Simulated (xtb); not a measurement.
xtb input (GFN2-xTB):

```bash
xtb mol.xyz --gfn 2 --ohess tight --chrg 0 --uhf 0
```
mol.xyz:
```
4

B      0.03089772     0.02571663     0.01042203
Cl     0.03665782     1.72390821    -0.03511806
Cl     1.53609157    -0.83559435    -0.03021626
Cl    -1.48234337    -0.82863923     0.03232664
```

Output:

```
-----------------------------------------------------------
     |                   =====================                   |
     |                           x T B                           |
     |                   =====================                   |
     |                         S. Grimme                         |
     |          Mulliken Center for Theoretical Chemistry        |
     |                    University of Bonn                     |
      -----------------------------------------------------------

   xtb is free software: you can redistribute it and/or modify it under
   the terms of the GNU Lesser General Public License as published by
   the Free Software Foundation, either version 3 of the License, or
   (at your option) any later version.

   xtb is distributed in the hope that it will be useful,
   but WITHOUT ANY WARRANTY; without even the implied warranty of
   MERCHANTABILITY or FITNESS FOR A PARTICULAR PURPOSE.  See the
   GNU Lesser General Public License for more details.

   Cite this work as:
   * C. Bannwarth, E. Caldeweyher, S. Ehlert, A. Hansen, P. Pracht,
     J. Seibert, S. Spicher, S. Grimme, WIREs Comput. Mol. Sci., 2020, 11,
     e01493. DOI: 10.1002/wcms.1493

   for GFN2-xTB:
   * C. Bannwarth, S. Ehlert and S. Grimme., J. Chem. Theory Comput., 2019,
     15, 1652-1671. DOI: 10.1021/acs.jctc.8b01176
   for GFN1-xTB:
   * S. Grimme, C. Bannwarth, P. Shushkov, J. Chem. Theory Comput., 2017,
     13, 1989-2009. DOI: 10.1021/acs.jctc.7b00118
   for GFN0-xTB:
   * P. Pracht, E. Caldeweyher, S. Ehlert, S. Grimme, ChemRxiv, 2019, preprint.
     DOI: 10.26434/chemrxiv.8326202.v1
   for GFN-FF:
   * S. Spicher and S. Grimme, Angew. Chem. Int. Ed., 2020, 59, 15665-15673.
     DOI: 10.1002/anie.202004239

   for ALPB and GBSA implicit solvation:
   * S. Ehlert, M. Stahn, S. Spicher, S. Grimme, J. Chem. Theory Comput.,
     2021, 17, 4250-4261. DOI: 10.1021/acs.jctc.1c00471

   for ddCOSMO and CPCM-X implicit solvation:
   * M. Stahn, S. Ehlert, S. Grimme, J. Phys. Chem. A,
     2023, XX, XXXX-XXXX. DOI: 10.1021/acs.jpca.3c04382

   for DFT-D4:
   * E. Caldeweyher, C. Bannwarth and S. Grimme, J. Chem. Phys., 2017,
     147, 034112. DOI: 10.1063/1.4993215
   * E. Caldeweyher, S. Ehlert, A. Hansen, H. Neugebauer, S. Spicher,
     C. Bannwarth and S. Grimme, J. Chem. Phys., 2019, 150, 154122.
     DOI: 10.1063/1.5090222
   * E. Caldeweyher, J.-M. Mewes, S. Ehlert and S. Grimme, Phys. Chem. Chem. Phys.
     2020, 22, 8499-8512. DOI: 10.1039/D0CP00502A

   for sTDA-xTB:
   * S. Grimme and C. Bannwarth, J. Chem. Phys., 2016, 145, 054103.
     DOI: 10.1063/1.4959605

   in the mass-spec context:
   * V. Asgeirsson, C. Bauer and S. Grimme, Chem. Sci., 2017, 8, 4879.
[...]
   full:       -2.062       0.002      -2.065       0.130       0.088       4.127

           -------------------------------------------------
          |                Geometry Summary                 |
           -------------------------------------------------

      molecular mass/u    :      117.1698408
   center of mass at/Å    :        0.0302581       0.0213605      -0.0090231
  moments of inertia/u·Å² :        0.1578782E+03   0.1579646E+03   0.3158338E+03
rotational constants/cm⁻¹ :        0.1067762E+00   0.1067178E+00   0.5337501E-01

 * 3 selected distances

     #   Z          #   Z                                           value/Å
     1   5 B        2  17 Cl                                      1.7235082 (max)
     1   5 B        3  17 Cl                                      1.7232969
     1   5 B        4  17 Cl                                      1.7232760 (min)

 * 1 distinct bonds (by element types)

   Z      Z             #   av. dist./Å        max./Å        min./Å
   5 B   17 Cl          3     1.7233604     1.7235082     1.7232760

           -------------------------------------------------
          |               Frequency Printout                |
           -------------------------------------------------
 projected vibrational frequencies (cm⁻¹)
eigval :       -0.00    -0.00     0.00     0.00     0.00     0.00
eigval :      222.99   223.19   369.74   424.75   723.42   723.84
 reduced masses (amu)
   1: 34.00   2: 34.38   3: 34.99   4: 34.26   5: 33.55   6: 34.73   7: 34.16   8: 34.15
   9: 13.25  10: 35.29  11: 14.38  12: 14.38
 IR intensities (km·mol⁻¹)
   1:  0.00   2:  0.00   3:  0.00   4:  0.00   5:  0.00   6:  0.00   7:  5.86   8:  5.66
   9: 14.15  10:  0.08  11: 79.25  12: 79.21
 Raman intensities (Ä⁴*amu⁻¹)
   1:  0.00   2:  0.00   3:  0.00   4:  0.00   5:  0.00   6:  0.00   7:  0.00   8:  0.00
   9:  0.00  10:  0.00  11:  0.00  12:  0.00
 output can be read by thermo (or use thermo option).
 writing <g98.out> molden fake output.
 recommended (thermochemical) frequency scaling factor: 1.0
           -------------------------------------------------
          |             Thermodynamic Functions             |
           -------------------------------------------------

d3h symmetry found (for desy threshold:  0.10E+00) used in thermo

          ...................................................
          :                      SETUP                      :
          :.................................................:
          :  # frequencies                           6      :
Note: The following floating-point exceptions are signalling: IEEE_UNDERFLOW_FLAG IEEE_DENORMAL
normal termination of xtb
          :  # imaginary freq.                       0      :
          :  linear?                             false      :
          :  only rotor calc.                    false      :
          :  symmetry                              d3h      :
          :  rotational number                       6      :
          :  scaling factor                  1.0000000      :
          :  rotor cutoff                   50.0000000 cm⁻¹ :
          :  imag. cutoff                  -20.0000000 cm⁻¹ :
          :.................................................:

    mode    ω/cm⁻¹     T·S(HO)/kcal·mol⁻¹    T·S(FR)/kcal·mol⁻¹   T·S(vib)
   ------------------------------------------------------------------------
       1    222.99    -0.57682 ( 99.75%)    -0.61353 (  0.25%)    -0.57691
       2    223.19    -0.57634 ( 99.75%)    -0.61327 (  0.25%)    -0.57644
   ------------------------------------------------------------------------

   temp. (K)  partition function   enthalpy   heat capacity  entropy
                                   cal/mol     cal/K/mol   cal/K/mol   J/K/mol
 298.15  VIB   3.38                 1182.204      8.128      6.384
         ROT  0.357E+05              888.752      2.981     23.815
         INT  0.121E+06             2070.957     11.109     30.199
         TR   0.123E+28             1481.254      4.968     40.172
         TOT                        3552.2107    16.0769    70.3713   294.4335

       T/K    H(0)-H(T)+PV         H(T)/Eh          T*S/Eh         G(T)/Eh
   ------------------------------------------------------------------------
    298.15    0.566081E-02    0.117844E-01    0.334357E-01   -0.216513E-01
   ------------------------------------------------------------------------

         :::::::::::::::::::::::::::::::::::::::::::::::::::::
         ::                  THERMODYNAMIC                  ::
         :::::::::::::::::::::::::::::::::::::::::::::::::::::
         :: total free energy         -14.990260361799 Eh   ::
         ::.................................................::
         :: total energy              -14.968609050918 Eh   ::
         :: zero point energy           0.006123549847 Eh   ::
         :: G(RRHO) w/o ZPVE           -0.027774860728 Eh   ::
         :: G(RRHO) contrib.           -0.021651310880 Eh   ::
         :::::::::::::::::::::::::::::::::::::::::::::::::::::

optimized geometry written to: xtbopt.xyz

           -------------------------------------------------
          | TOTAL ENERGY              -14.968609050918 Eh   |
          | TOTAL ENTHALPY            -14.956824693042 Eh   |
          | TOTAL FREE ENERGY         -14.990260361799 Eh   |
          | GRADIENT NORM               0.002381389080 Eh/α |
          | HOMO-LUMO GAP               4.503263732241 eV   |
           -------------------------------------------------
########################################################################
[WARNING] Runtime exception occurred
-1- hessian_numhess: Hessian on incompletely optimized geometry!
########################################################################

------------------------------------------------------------------------
------------------------------------------------------------------------
 total:
 SCF:
 ANC optimizer:
 analytical hessian:
```
